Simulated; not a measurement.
**AlP (triplet): correlated methods under varied settings at distance Al1–P2 = 2.002 Å**

What do other methods and options give for AlP (triplet) at this geometry, and how long do they take?

The runs use an electronic-structure code, Gaussian basis; the settings change from run to run.

19 further runs of the same task are left out: 1 for a known fault of the program, 11 that didn't finish, 7 set aside as unsound or not needed.

**1. The system**

The geometry derives from a PBE0/def2-TZVP stationary point (not a proven minimum). One bond is set to the value named and the two fragments are kept rigid.

2 atoms, charge 0, spin multiplicity 3.

Atoms are counted from 1 here; the program's logs count them from 0.

Bond lengths: Al1–P2 2.002 Å.

Coordinates:

| atom | x (Å) | y (Å) | z (Å) |
| --- | --- | --- | --- |
| Al1 | 0.00000 | 0.00000 | 0.00000 |
| P2 | 0.00000 | 0.00000 | 2.00200 |

**2. MRCISD+Q(relaxed)(8,5)/6-31G**

File in.yaml:

```yaml
crystal:
  periodic: [false, false, false]
  atoms:
    - {symbol: Al, position_ang: [0.000000, 0.000000, 0.000000]}
    - {symbol: P, position_ang: [0.000000, 0.000000, 2.002000]}
basis:
  gaussian: {orbitals: 6-31G}
magnetization: {spin_polarized: false, initial_magnetization: 2}
correlation: {method: fic_mrcisd_q_relaxed, electrons: outside_noble_gas, active_space: {window: {electrons: 8, orbitals: 5}}}
```

Command:

```
dft run in.yaml --threads 1 --pin off --events-out ev --progress --plain --max-ram 2393MiB
```

What it wrote:

```text
Functional definition: HF
  name "HF"
  cite "Fock, Z. Phys. 61, 126 (1930) doi:10.1007/BF01340294"
  parent pbe
  exchange = exact_x
  correlation = 0
278 factors; integrals over basis functions are off by at most 1.1e-4 eV
mean field evaluation 1: about -15850.1950 eV, gradient 8.8e0 eV
mean field evaluation 2: about -15850.1989 eV, gradient 8.8e0 eV
mean field evaluation 4: about -15850.8034 eV, gradient 1.3e0 eV
mean field evaluation 8: about -15850.8419 eV, gradient 2.2e-1 eV
mean field evaluation 16: about -15850.8482 eV, gradient 1.3e-6 eV
mean field evaluation 32: about -15850.5043 eV, gradient 2.3e-1 eV
mean field evaluation 64: about -15850.4936 eV, gradient 2.7e-3 eV
mean field -15850.84816990 eV, -582.5079261529 hartree, gradient 1.3e-6 eV, S^2 2.000000; 9 other end points of the search recorded, 0 dependent functions left out
reference -15850.84816990 eV, -582.5079261529 hartree; 15, 13 occupied and 11, 13 virtual orbitals, 278 factors
state -15850.84816990 eV, -582.5079261529 hartree
contracted CI cycle   1: correlation 0.00000000 eV, 0.0000000000 hartree, residual 8.37e0 eV
contracted CI cycle   2: correlation -2.01898756 eV, -0.0741964242 hartree, residual 2.13e0 eV
contracted CI cycle   3: correlation -2.21137120 eV, -0.0812663928 hartree, residual 9.26e-1 eV
contracted CI cycle   4: correlation -2.24422044 eV, -0.0824735798 hartree, residual 3.38e-1 eV
contracted CI cycle   5: correlation -2.24883911 eV, -0.0826433129 hartree, residual 1.00e-1 eV
contracted CI cycle   6: correlation -2.24932371 eV, -0.0826611217 hartree, residual 2.96e-2 eV
contracted CI cycle   7: correlation -2.24936873 eV, -0.0826627763 hartree, residual 9.62e-3 eV
contracted CI cycle   8: correlation -2.24937356 eV, -0.0826629538 hartree, residual 3.55e-3 eV
contracted CI cycle   9: correlation -2.24937407 eV, -0.0826629722 hartree, residual 1.46e-3 eV
contracted CI cycle  10: correlation -2.24937416 eV, -0.0826629756 hartree, residual 5.12e-4 eV
state -15850.84816990 eV, -582.5079261529 hartree; corrected -15853.32164583 eV, -582.5988247167 hartree
Total energy: -15853.32164583 eV, -582.5988247167 hartree
```

Run time: 1.1 s. Hardware: 1 thread of Arm Neoverse V1, shared host.

From the report: 6 determinants; active occupations 2.00, 2.00, 2.00, 1.00, 1.00.

**3. CISD/STO-3G**

File in.yaml:

```yaml
crystal:
  periodic: [false, false, false]
  atoms:
    - {symbol: Al, position_ang: [0.000000, 0.000000, 0.000000]}
    - {symbol: P, position_ang: [0.000000, 0.000000, 2.002000]}
basis:
  gaussian: {orbitals: STO-3G}
magnetization: {spin_polarized: false, initial_magnetization: 2}
correlation: {active_space: {ras: {orbitals: [3, 2, 3], electrons: 8, max_holes: 2, max_particles: 2}, fixed_orbitals: true}}
accuracy: high
scf: {lower_state_search: off}
```

The command is unchanged.

What it wrote:

```text
Functional definition: HF
  name "HF"
  cite "Fock, Z. Phys. 61, 126 (1930) doi:10.1007/BF01340294"
  parent pbe
  exchange = exact_x
  correlation = 0
these checks for a lower state are left out or cut short: stability, starts, cluster_reference, orbital_swaps, neighbouring_geometries, increment
300 factors; integrals over basis functions are off by at most 7.3e-9 eV
mean field evaluation 1: about -15666.1192 eV, gradient 1.4e1 eV
mean field evaluation 2: about -15666.1281 eV, gradient 1.4e1 eV
mean field evaluation 4: about -15667.5917 eV, gradient 8.2e-1 eV
mean field evaluation 8: about -15667.6207 eV, gradient 1.1e-2 eV
mean field -15667.62072289 eV, -575.7744416716 hartree, gradient 2.6e-8 eV, S^2 2.000000; 0 other end points of the search recorded, 0 dependent functions left out
reference -15667.62072289 eV, -575.7744416716 hartree; 15, 13 occupied and 3, 5 virtual orbitals, 300 factors
state -15669.49720630 eV, -575.8434011648 hartree
Total energy: -15669.49720630 eV, -575.8434011648 hartree
Checks for a lower state left out: stability, starts, cluster_reference, orbital_swaps, neighbouring_geometries, increment
```

It took 0.12 s on 1 thread of Arm Neoverse V1, shared host.

From the report: 234 determinants.

**4. CASCI(8,7)/6-31G**

File in.yaml:

```yaml
crystal:
  periodic: [false, false, false]
  atoms:
    - {symbol: Al, position_ang: [0.000000, 0.000000, 0.000000]}
    - {symbol: P, position_ang: [0.000000, 0.000000, 2.002000]}
basis:
  gaussian: {orbitals: 6-31G}
magnetization: {spin_polarized: false, initial_magnetization: 2}
correlation: {active_space: {window: {electrons: 8, orbitals: 7}, fixed_orbitals: true}}
scf: {lower_state_search: light}
```

Same command.

What it wrote:

```text
Functional definition: HF
  name "HF"
  cite "Fock, Z. Phys. 61, 126 (1930) doi:10.1007/BF01340294"
  parent pbe
  exchange = exact_x
  correlation = 0
278 factors; integrals over basis functions are off by at most 1.1e-4 eV
mean field evaluation 1: about -15850.1950 eV, gradient 8.8e0 eV
mean field evaluation 2: about -15850.1989 eV, gradient 8.8e0 eV
mean field evaluation 4: about -15850.8034 eV, gradient 1.3e0 eV
mean field evaluation 8: about -15850.8419 eV, gradient 2.2e-1 eV
mean field evaluation 16: about -15850.8482 eV, gradient 1.3e-6 eV
mean field evaluation 32: about -15850.5043 eV, gradient 2.3e-1 eV
mean field evaluation 64: about -15850.4936 eV, gradient 2.7e-3 eV
mean field -15850.84816990 eV, -582.5079261529 hartree, gradient 1.3e-6 eV, S^2 2.000000; 9 other end points of the search recorded, 0 dependent functions left out
reference -15850.84816990 eV, -582.5079261529 hartree; 15, 13 occupied and 11, 13 virtual orbitals, 278 factors
state -15851.57724324 eV, -582.5347191040 hartree
Total energy: -15851.57724324 eV, -582.5347191040 hartree
```

It took 0.39 s on 1 thread of Arm Neoverse V1, shared host.

From the report: 304 determinants; active occupations 2.00, 1.96, 1.94, 1.02, 0.99, 0.06, 0.03.

**5. CASSCF(2,6)/6-31G**

File in.yaml:

```yaml
crystal:
  periodic: [false, false, false]
  atoms:
    - {symbol: Al, position_ang: [0.000000, 0.000000, 0.000000]}
    - {symbol: P, position_ang: [0.000000, 0.000000, 2.002000]}
basis:
  gaussian: {orbitals: 6-31G}
magnetization: {spin_polarized: false, initial_magnetization: 2}
correlation: {active_space: {window: {electrons: 2, orbitals: 6}, states: [{multiplicity: 3, weights: [1, 0.5]}]}}
```

Same command.

What it wrote:

```text
Functional definition: HF
  name "HF"
  cite "Fock, Z. Phys. 61, 126 (1930) doi:10.1007/BF01340294"
  parent pbe
  exchange = exact_x
  correlation = 0
496 factors; integrals over basis functions are off by at most 7.5e-8 eV
mean field evaluation 1: about -15850.1947 eV, gradient 8.8e0 eV
mean field evaluation 2: about -15850.1989 eV, gradient 8.8e0 eV
mean field evaluation 4: about -15850.8036 eV, gradient 1.3e0 eV
mean field evaluation 8: about -15850.8420 eV, gradient 2.2e-1 eV
mean field evaluation 16: about -15850.8483 eV, gradient 1.2e-6 eV
mean field evaluation 32: about -15850.5044 eV, gradient 2.3e-1 eV
mean field evaluation 64: about -15850.4937 eV, gradient 2.7e-3 eV
mean field -15850.84827888 eV, -582.5079301579 hartree, gradient 1.2e-6 eV, S^2 2.000000; 9 other end points of the search recorded, 0 dependent functions left out
reference -15850.84827888 eV, -582.5079301579 hartree; 15, 13 occupied and 11, 13 virtual orbitals, 496 factors
state -15850.90388981 eV, -582.5099738221 hartree
state -15847.43761736 eV, -582.3825906588 hartree
Total energy: -15849.74846566 eV, -582.4675127677 hartree
```

Wall time 2.6 s (1 thread of Arm Neoverse V1, shared host).

From the report: 36 determinants; active occupations (of the averaged states) 1.00, 0.66, 0.34, 0.00, 0.00, 0.00.

**6. HF/6-31G**

Edit in.yaml of step 5 so:

```diff
@@ -8,2 +8,3 @@
 magnetization: {spin_polarized: false, initial_magnetization: 2}
-correlation: {active_space: {window: {electrons: 2, orbitals: 6}, states: [{multiplicity: 3, weights: [1, 0.5]}]}}
+hamiltonian: {xc: hf}
+output: {forces: true, orbitals: {seedname: orbitals}}
```

The command is unchanged.

What it wrote:

```text
Functional definition: HF
  name "HF"
  cite "Fock, Z. Phys. 61, 126 (1930) doi:10.1007/BF01340294"
  parent pbe
  exchange = exact_x
  correlation = 0
278 factors; integrals over basis functions are off by at most 1.1e-4 eV
mean field evaluation 1: about -15850.1950 eV, gradient 8.8e0 eV
mean field evaluation 2: about -15850.1989 eV, gradient 8.8e0 eV
mean field evaluation 4: about -15850.8034 eV, gradient 1.3e0 eV
mean field evaluation 8: about -15850.8419 eV, gradient 2.2e-1 eV
mean field evaluation 16: about -15850.0091 eV, gradient 5.4e0 eV
mean field evaluation 32: about -15850.5844 eV, gradient 1.4e0 eV
mean field evaluation 64: about -15850.4936 eV, gradient 4.8e-4 eV
mean field -15850.84816990 eV, -582.5079261529 hartree, gradient 1.5e-5 eV, S^2 2.000000; 4 other end points of the search recorded, 0 dependent functions left out
the calculation of the forces begins
reference -15850.84816990 eV, -582.5079261529 hartree; 15, 13 occupied and 11, 13 virtual orbitals, 278 factors
Total energy: -15850.84816990 eV, -582.5079261529 hartree
Atom 0 at     0.000000     0.000000     0.000000 Å, force    -0.000000    -0.000000    -5.640274 eV/Å
Atom 1 at     0.000000     0.000000     2.002000 Å, force     0.000000     0.000000     5.640274 eV/Å
Dipole moment:    -0.000000     0.000000    -0.754896 e Å
```

It took 0.42 s on 1 thread of Arm Neoverse V1, shared host.

**7. BCCD on ROHF/6-31G**

Edit in.yaml of step 6 so:

```diff
@@ -8,3 +8,4 @@
 magnetization: {spin_polarized: false, initial_magnetization: 2}
-hamiltonian: {xc: hf}
-output: {forces: true, orbitals: {seedname: orbitals}}
+hamiltonian: {pseudopotentials: {relativity: scalar}}
+correlation: {method: bccd, electrons: valence}
+scf: {lower_state_search: off}
```

The command is unchanged.

What it wrote:

```text
Functional definition: HF
  name "HF"
  cite "Fock, Z. Phys. 61, 126 (1930) doi:10.1007/BF01340294"
  parent pbe
  exchange = exact_x
  correlation = 0
these checks for a lower state are left out or cut short: stability, starts, cluster_reference, orbital_swaps, neighbouring_geometries, increment
281 factors; integrals over basis functions are off by at most 1.1e-4 eV
mean field evaluation 1: about -15880.9302 eV, gradient 8.7e0 eV
mean field evaluation 2: about -15880.9341 eV, gradient 8.8e0 eV
mean field evaluation 4: about -15881.5356 eV, gradient 1.2e0 eV
mean field evaluation 8: about -15881.5719 eV, gradient 2.2e-1 eV
mean field evaluation 16: about -15881.5781 eV, gradient 3.0e-6 eV
mean field -15881.57808457 eV, -583.6372296878 hartree, gradient 3.0e-6 eV, S^2 2.000000; 0 other end points of the search recorded, 0 dependent functions left out
10 core orbitals not correlated: weight in the atoms' cores, before any rotation towards them, 1.000 or more for the frozen orbitals, at most 0.000 for the correlated occupied ones
reference -15881.57808457 eV, -583.6372296878 hartree; 5, 3 occupied and 11, 13 virtual orbitals, 281 factors
second order -1.88063161 eV of doubles, -0.05304525 eV of singles
cycle   1  -2.13958422 eV  change   -2.0e-1 eV  update   9.8e-2
cycle   2  -2.27270439 eV  change   -1.3e-1 eV  update   3.8e-2
cycle   3  -2.33918557 eV  change   -6.6e-2 eV  update   2.6e-2
cycle   4  -2.33833155 eV  change    8.5e-4 eV  update   9.4e-3
cycle   5  -2.34352270 eV  change   -5.2e-3 eV  update   4.4e-3
cycle   6  -2.34397588 eV  change   -4.5e-4 eV  update   2.3e-3
cycle   7  -2.34439709 eV  change   -4.2e-4 eV  update   9.8e-4
cycle   8  -2.34488614 eV  change   -4.9e-4 eV  update   3.8e-4
cycle   9  -2.34481786 eV  change    6.8e-5 eV  update   1.9e-4
cycle  10  -2.34474861 eV  change    6.9e-5 eV  update   8.4e-5
cycle  11  -2.34474219 eV  change    6.4e-6 eV  update   4.2e-5
cycle  12  -2.34473526 eV  change    6.9e-6 eV  update   2.0e-5
cycle  13  -2.34472616 eV  change    9.1e-6 eV  update   1.1e-5
cycle  14  -2.34472277 eV  change    3.4e-6 eV  update   3.7e-6
Total energy: -15883.92280735 eV, -583.7233966604 hartree
Relativity: scalar
Checks for a lower state left out: stability, starts, cluster_reference, orbital_swaps, neighbouring_geometries, increment
```

Wall time 0.48 s (1 thread of Arm Neoverse V1, shared host).

From the report: correlation -2.3447 eV; largest double amplitude 0.09.

**8. CCSD(T)/6-31G**

File in.yaml:

```yaml
crystal:
  periodic: [false, false, false]
  atoms:
    - {symbol: Al, position_ang: [0.000000, 0.000000, 0.000000]}
    - {symbol: P, position_ang: [0.000000, 0.000000, 2.002000]}
basis:
  gaussian: {orbitals: 6-31G}
magnetization: {spin_polarized: true, initial_magnetization: 2}
hamiltonian: {xc: {name: B3LYP}, pseudopotentials: {relativity: none}}
correlation: {method: ccsd_t, electrons: all}
```

Same command.

What it wrote:

```text
Functional definition: B3LYP
  name "B3LYP"
  cite "Stephens, Devlin, Chabalowski & Frisch, J. Phys. Chem. 98, 11623 (1994) doi:10.1021/j100096a001"
  cite "Becke, Phys. Rev. A 38, 3098 (1988) doi:10.1103/PhysRevA.38.3098"
  cite "Lee, Yang & Parr, Phys. Rev. B 37, 785 (1988) doi:10.1103/PhysRevB.37.785"
  cite "Vosko, Wilk & Nusair, Can. J. Phys. 58, 1200 (1980) doi:10.1139/p80-159"
  parameter a0 = 0.2
  parameter ax = 0.72
  parameter ac = 0.81
  exchange = (1 - a0 - ax)*slater_x + ax*b88_x + a0*exact_x
  correlation = (1 - ac)*vwn_rpa_c + ac*lyp_c
278 factors; integrals over basis functions are off by at most 1.1e-4 eV
mean field evaluation 1: about -15880.3534 eV, gradient 1.4e1 eV
mean field evaluation 2: about -15880.3526 eV, gradient 1.4e1 eV
mean field evaluation 4: about -15882.1724 eV, gradient 1.0e0 eV
mean field evaluation 8: about -15882.1854 eV, gradient 1.2e-2 eV
mean field evaluation 16: about -15882.1854 eV, gradient 3.3e-6 eV
mean field evaluation 32: about -15882.1894 eV, gradient 1.3e-1 eV
mean field -15882.18544126 eV, -583.6595496344 hartree, gradient 3.3e-6 eV, S^2 2.003930; 7 other end points of the search recorded, 0 dependent functions left out
reference -15850.70356508 eV, -582.5026120239 hartree; 15, 13 occupied and 11, 13 virtual orbitals, 278 factors
second order -2.20449874 eV of doubles, -0.20413960 eV of singles
cycle   1  -2.46872608 eV  change   -6.8e-2 eV  update   9.2e-2
cycle   2  -2.60717467 eV  change   -1.4e-1 eV  update   3.0e-2
cycle   3  -2.66005096 eV  change   -5.3e-2 eV  update   1.8e-2
cycle   4  -2.66232331 eV  change   -2.3e-3 eV  update   6.1e-3
cycle   5  -2.66401985 eV  change   -1.7e-3 eV  update   2.6e-3
cycle   6  -2.66437124 eV  change   -3.5e-4 eV  update   1.4e-3
cycle   7  -2.66451660 eV  change   -1.5e-4 eV  update   6.2e-4
cycle   8  -2.66472683 eV  change   -2.1e-4 eV  update   2.2e-4
cycle   9  -2.66469136 eV  change    3.5e-5 eV  update   9.6e-5
cycle  10  -2.66468468 eV  change    6.7e-6 eV  update   4.4e-5
cycle  11  -2.66468158 eV  change    3.1e-6 eV  update   2.4e-5
perturbative correction -0.11741254 eV, -0.0043148313 hartree
Total energy: -15853.48565920 eV, -582.6048520972 hartree
```

Run time: 2.8 s. Hardware: 1 thread of Arm Neoverse V1, shared host.

From the report: ⟨S²⟩ of the determinant 2.004 (pure triplet: 2.00); correlation -2.7821 eV; T1 0.010; largest double amplitude 0.09. The orbitals are Kohn-Sham ones, so correlation energy and T1 don't compare with those on Hartree-Fock orbitals.

**9. CCSD on UHF/aug-cc-pVDZ**

File in.yaml:

```yaml
crystal:
  periodic: [false, false, false]
  atoms:
    - {symbol: Al, position_ang: [0.000000, 0.000000, 0.000000]}
    - {symbol: P, position_ang: [0.000000, 0.000000, 2.002000]}
basis:
  gaussian: {orbitals: aug-cc-pVDZ}
magnetization: {spin_polarized: true, initial_magnetization: 2}
correlation: {method: ccsd, electrons: outside_noble_gas, diis_vectors: 12}
```

The command is unchanged.

What it wrote:

```text
Functional definition: HF
  name "HF"
  cite "Fock, Z. Phys. 61, 126 (1930) doi:10.1007/BF01340294"
  parent pbe
  exchange = exact_x
  correlation = 0
553 factors; integrals over basis functions are off by at most 5.7e-4 eV
mean field evaluation 1: about -15852.1331 eV, gradient 8.3e0 eV
mean field evaluation 2: about -15852.1336 eV, gradient 8.3e0 eV
mean field evaluation 4: about -15852.9155 eV, gradient 1.3e0 eV
mean field evaluation 8: about -15852.9814 eV, gradient 2.2e-1 eV
mean field evaluation 16: about -15852.9150 eV, gradient 1.3e0 eV
mean field evaluation 32: about -15852.9877 eV, gradient 6.5e-5 eV
mean field evaluation 64: about -15852.9683 eV, gradient 4.9e-1 eV
mean field evaluation 96: about -15852.6639 eV, gradient 2.0e-6 eV
mean field evaluation 128: about -15850.1347 eV, gradient 7.0e-1 eV
mean field evaluation 160: about -15850.8113 eV, gradient 6.6e-2 eV
mean field evaluation 192: about -15849.3014 eV, gradient 8.4e-1 eV
mean field evaluation 224: about -15849.2177 eV, gradient 2.9e0 eV
mean field evaluation 256: about -15850.7885 eV, gradient 2.1e-1 eV
mean field evaluation 288: about -15850.7399 eV, gradient 4.8e-4 eV
mean field evaluation 320: about -15849.0401 eV, gradient 5.8e0 eV
mean field evaluation 352: about -15849.3241 eV, gradient 5.0e-2 eV
mean field evaluation 384: about -15852.6639 eV, gradient 2.6e-6 eV
mean field evaluation 416: about -15850.7399 eV, gradient 2.0e-3 eV
mean field evaluation 448: about -15849.3477 eV, gradient 9.4e-2 eV
mean field evaluation 480: about -15848.9829 eV, gradient 7.1e0 eV
mean field evaluation 512: about -15852.6639 eV, gradient 2.6e-6 eV
mean field -15852.98770235 eV, -582.5865525202 hartree, gradient 2.0e-6 eV, S^2 2.027313; 15 other end points of the search recorded, 0 dependent functions left out
determinant -15852.98770235 eV, -582.5865525202 hartree, with singles and doubles -15857.38970867 eV, -582.7483232687 hartree
determinant -15852.66389593 eV, -582.5746528538 hartree, with singles and doubles -15856.82988048 eV, -582.7277499624 hartree
determinant -15850.81203410 eV, -582.5065981869 hartree, with singles and doubles -15855.18559547 eV, -582.6673236029 hartree
determinant -15850.73988145 eV, -582.5039466261 hartree, with singles and doubles -15854.20436809 eV, -582.6312641615 hartree
determinant -15850.15387655 eV, -582.4824113430 hartree, with singles and doubles -15854.10202529 eV, -582.6275031331 hartree
10 core orbitals not correlated: weight in the atoms' cores, before any rotation towards them, 1.000 or more for the frozen orbitals, at most 0.000 for the correlated occupied ones
reference -15852.98770235 eV, -582.5865525202 hartree; 5, 3 occupied and 39, 41 virtual orbitals, 553 factors
second order -3.71294518 eV of doubles, -0.00000000 eV of singles
cycle   1  -4.39531543 eV  change   -6.0e-2 eV  update   1.4e-2
cycle   2  -4.39932510 eV  change   -4.0e-3 eV  update   4.5e-3
cycle   3  -4.39979342 eV  change   -4.7e-4 eV  update   1.7e-3
cycle   4  -4.40036869 eV  change   -5.8e-4 eV  update   6.9e-4
cycle   5  -4.40054488 eV  change   -1.8e-4 eV  update   3.5e-4
cycle   6  -4.40074757 eV  change   -2.0e-4 eV  update   1.8e-4
cycle   7  -4.40078423 eV  change   -3.7e-5 eV  update   8.1e-5
cycle   8  -4.40079045 eV  change   -6.2e-6 eV  update   3.2e-5
cycle   9  -4.40078502 eV  change    5.4e-6 eV  update   1.3e-5
cycle  10  -4.40078425 eV  change    7.8e-7 eV  update   5.6e-6
Total energy: -15857.38848659 eV, -582.7482783582 hartree
```

Wall time 7 s (1 thread of Arm Neoverse V1, shared host).

From the report: ⟨S²⟩ of the determinant 2.027 (pure triplet: 2.00); correlation -4.4008 eV; T1 0.030; largest double amplitude 0.04.

(Continued in part 2 of 2.)
